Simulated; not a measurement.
# AlPH (doublet): correlated methods under varied settings, part 2 of 2

Gaussian basis; the settings change from run to run. Earlier steps stand in the parts before.

### 9 CCSDT(Q) on UHF/6-31G

The input, in.yaml:

```yaml
crystal:
  periodic: [false, false, false]
  atoms:
    - {symbol: Al, position_ang: [0.000000, 0.000000, 0.187600]}
    - {symbol: P, position_ang: [0.000000, 0.000000, -1.956600]}
    - {symbol: H, position_ang: [0.000000, 0.000000, 1.769000]}
basis:
  gaussian: {orbitals: 6-31G}
magnetization: {spin_polarized: true, initial_magnetization: 1}
correlation: {method: ccsdt_q, electrons: outside_noble_gas, diis_vectors: 2}
output: {forces: true}
```

Started as:

```bash
dft run in.yaml --threads 1 --pin off --events-out ev --progress --plain --max-ram 2393MiB
```

The program printed:

```text
Functional definition: HF
  name "HF"
  cite "Fock, Z. Phys. 61, 126 (1930) doi:10.1007/BF01340294"
  parent pbe
  exchange = exact_x
  correlation = 0
546 factors; integrals over basis functions are off by at most 7.5e-8 eV
mean field evaluation 1: about -15866.2385 eV, gradient 9.0e0 eV
mean field evaluation 2: about -15866.2418 eV, gradient 9.0e0 eV
mean field evaluation 4: about -15867.1623 eV, gradient 9.1e-1 eV
mean field evaluation 8: about -15867.2129 eV, gradient 2.3e-1 eV
mean field evaluation 16: about -15866.9310 eV, gradient 4.8e0 eV
mean field evaluation 32: about -15867.2151 eV, gradient 8.5e-4 eV
mean field evaluation 64: about -15865.4477 eV, gradient 1.5e-2 eV
mean field evaluation 96: about -15864.8602 eV, gradient 1.2e0 eV
mean field evaluation 128: about -15864.9284 eV, gradient 1.2e-1 eV
mean field evaluation 160: about -15863.4885 eV, gradient 5.3e-2 eV
mean field evaluation 192: about -15863.0163 eV, gradient 1.2e0 eV
mean field evaluation 224: about -15863.0194 eV, gradient 4.9e-1 eV
mean field evaluation 256: about -15862.9789 eV, gradient 4.4e-1 eV
mean field evaluation 288: about -15865.4406 eV, gradient 1.8e-1 eV
mean field evaluation 320: about -15864.9291 eV, gradient 6.1e-2 eV
mean field evaluation 352: about -15866.6424 eV, gradient 2.7e0 eV
mean field evaluation 384: about -15863.8009 eV, gradient 4.2e-2 eV
mean field evaluation 416: about -15863.4015 eV, gradient 7.3e0 eV
mean field evaluation 448: about -15863.5142 eV, gradient 4.4e-3 eV
mean field -15867.21505432 eV, -583.1093980615 hartree, gradient 2.0e-6 eV, S^2 0.912579; 11 other end points of the search recorded, 0 dependent functions left out
determinant -15867.21505432 eV, -583.1093980615 hartree, with singles and doubles -15869.80230271 eV, -583.2044776862 hartree
determinant -15865.44775294 eV, -583.0444509337 hartree, with singles and doubles -15868.26181241 eV, -583.1478657118 hartree
determinant -15864.92880961 eV, -583.0253801180 hartree, with singles and doubles -15866.81049277 eV, -583.0945306987 hartree
determinant -15864.46012555 eV, -583.0081562965 hartree, with singles and doubles -15866.53589199 eV, -583.0844393064 hartree
determinant -15864.08388359 eV, -582.9943296597 hartree, with singles and doubles -15866.44783910 eV, -583.0812034222 hartree
determinant -15863.80087490 eV, -582.9839292820 hartree, with singles and doubles -15866.78970050 eV, -583.0937665971 hartree
10 core orbitals not correlated: weight in the atoms' cores, before any rotation towards them, 1.000 or more for the frozen orbitals, at most 0.000 for the correlated occupied ones
reference -15867.21505432 eV, -583.1093980615 hartree; 5, 4 occupied and 13, 14 virtual orbitals, 546 factors
second order -1.95628557 eV of doubles, -0.00000000 eV of singles
cycle   1  -2.27044851 eV  change   -3.1e-1 eV  update   9.6e-2
cycle   2  -2.48687661 eV  change   -2.2e-1 eV  update   5.2e-2
cycle   3  -2.67134211 eV  change   -1.8e-1 eV  update   3.9e-2
cycle   4  -2.71344650 eV  change   -4.2e-2 eV  update   2.0e-2
cycle   5  -2.72378776 eV  change   -1.0e-2 eV  update   1.2e-2
cycle   6  -2.72859958 eV  change   -4.8e-3 eV  update   7.1e-3
cycle   7  -2.72483761 eV  change    3.8e-3 eV  update   4.5e-3
cycle   8  -2.72304035 eV  change    1.8e-3 eV  update   3.2e-3
cycle   9  -2.72039680 eV  change    2.6e-3 eV  update   2.2e-3
cycle  10  -2.71991080 eV  change    4.9e-4 eV  update   1.6e-3
cycle  11  -2.71871507 eV  change    1.2e-3 eV  update   1.0e-3
cycle  12  -2.71873060 eV  change   -1.6e-5 eV  update   6.6e-4
cycle  13  -2.71872652 eV  change    4.1e-6 eV  update   4.0e-4
cycle  14  -2.71893760 eV  change   -2.1e-4 eV  update   2.7e-4
cycle  15  -2.71889391 eV  change    4.4e-5 eV  update   1.9e-4
cycle  16  -2.71894052 eV  change   -4.7e-5 eV  update   1.5e-4
cycle  17  -2.71890237 eV  change    3.8e-5 eV  update   1.2e-4
cycle  18  -2.71887565 eV  change    2.7e-5 eV  update   9.1e-5
cycle  19  -2.71879340 eV  change    8.2e-5 eV  update   6.2e-5
cycle  20  -2.71877407 eV  change    1.9e-5 eV  update   4.0e-5
cycle  21  -2.71874821 eV  change    2.6e-5 eV  update   2.4e-5
cycle  22  -2.71874199 eV  change    6.2e-6 eV  update   1.6e-5
cycle  23  -2.71873546 eV  change    6.5e-6 eV  update   1.1e-5
cycle  24  -2.71873847 eV  change   -3.0e-6 eV  update   8.3e-6
cycle  25  -2.71873883 eV  change   -3.7e-7 eV  update   6.7e-6
cycle  26  -2.71874317 eV  change   -4.3e-6 eV  update   5.3e-6
cycle  27  -2.71874622 eV  change   -3.1e-6 eV  update   4.0e-6
cycle  28  -2.71875055 eV  change   -4.3e-6 eV  update   2.8e-6
cycle  29  -2.71875182 eV  change   -1.3e-6 eV  update   1.9e-6
cycle  30  -2.71875303 eV  change   -1.2e-6 eV  update   1.3e-6
cycle  31  -2.71875314 eV  change   -1.1e-7 eV  update   9.3e-7
cycle  32  -2.71875340 eV  change   -2.7e-7 eV  update   6.6e-7
cycle  33  -2.71875312 eV  change    2.8e-7 eV  update   5.0e-7
cycle  34  -2.71875304 eV  change    7.4e-8 eV  update   4.0e-7
cycle  35  -2.71875278 eV  change    2.6e-7 eV  update   3.1e-7
cycle  36  -2.71875257 eV  change    2.1e-7 eV  update   2.5e-7
perturbative correction -0.00665102 eV, -0.0002444205 hartree
the calculation of the forces begins
Total energy: -15869.94045791 eV, -583.2095547962 hartree
Atom 0 at     0.000000     0.000000     0.187600 Å, force    -0.000000     0.000000     1.557818 eV/Å
Atom 1 at     0.000000     0.000000    -1.956600 Å, force    -0.000000    -0.000000    -2.019482 eV/Å
Atom 2 at     0.000000     0.000000     1.769000 Å, force     0.000000     0.000000     0.461664 eV/Å
Dipole moment:     0.000000    -0.000000     0.522024 e Å
```

It took 12 s on 1 thread of Arm Neoverse V2, shared host.

From the report: ⟨S²⟩ of the determinant 0.913 (pure doublet: 0.75); correlation -2.7254 eV; T1 0.054; largest double amplitude 0.14.

### 10 The runs in one table

Where basis and cores are those of an earlier FCI/6-31G run (-15869.9374 eV), and the state is the same kind, the miss against it is given. † marks a result that the program doubts.

```csv
level,correlated,functions,energy (eV),from FCI (meV),time
"MRCISD+Q(7,4)/cc-pVDZ †",valence,41,-15874.2606,,1.5 s
"NEVPT4(SD)(1,9)/6-31G †",outside noble gas,28,-15869.6830,254.4,1.8 s
CCSD(T) on ROHF/STO-3G,outside noble gas,19,-15686.1805,,0.54 s
CCSD on UHF/STO-3G †,outside noble gas,19,-15686.0330,,0.48 s
"NEVPT4(SD)(3,2)/6-31G †",all,28,-15869.9138,,0.33 s
"NEVPT4(SD)(1,4)/6-31G †",valence,28,-15869.7236,,1.4 s
MP2 on UHF/aug-cc-pVDZ,outside noble gas,63,-15873.5954,,2.2 s
CCSDT(Q) on UHF/6-31G,outside noble gas,28,-15869.9405,-3.1,12 s
```

### 11 Summary of results

What follows sums up all 2 parts.

| quantity | value |
| --- | --- |
| runs | 8 |
| quickest | NEVPT4(SD)(3,2)/6-31G †, 0.33 s |
| slowest | CCSDT(Q) on UHF/6-31G, 12 s |

What this shows: Total energies in different bases, with other cores or another treatment of relativity can't be set against each other. CCSDT(Q) on UHF/6-31G took 35 times as long as NEVPT4(SD)(3,2)/6-31G †; the jobs differ in more than the method. Among the correlated runs with a miss given, it spans -3 to +254 meV.
